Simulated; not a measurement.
In DFT-r²SCAN with PAW potentials, ZrSi2 in the orthorhombic phase (Cmcm; Si on 4c, Si on 4c, Zr on 4c) relaxes to a = 3.690 Å, b = 14.864 Å, c = 3.665 Å. Against the elements it lies at -0.66 eV/atom, with no fitted shifts.

Electronic character: metallic (no gap).

Measured, for comparison: ΔH_f (eV/atom) -0.62 [room temperature; 298 K; as given in Amanda Wang, Ryan Kingsbury, Matthew McDermott et al., Scientific Reports (2021), doi:10.1038/s41598-021-94550-5] against -0.66. The calculation is for a static lattice.

Symmetry was held in the r²SCAN relaxation. No spin polarisation was allowed. The references are the lowest solids computed at this level, not always the standard phases. Spin–orbit coupling is left out wherever it is not named.

Potentials: the later of the program's two PAW sets.
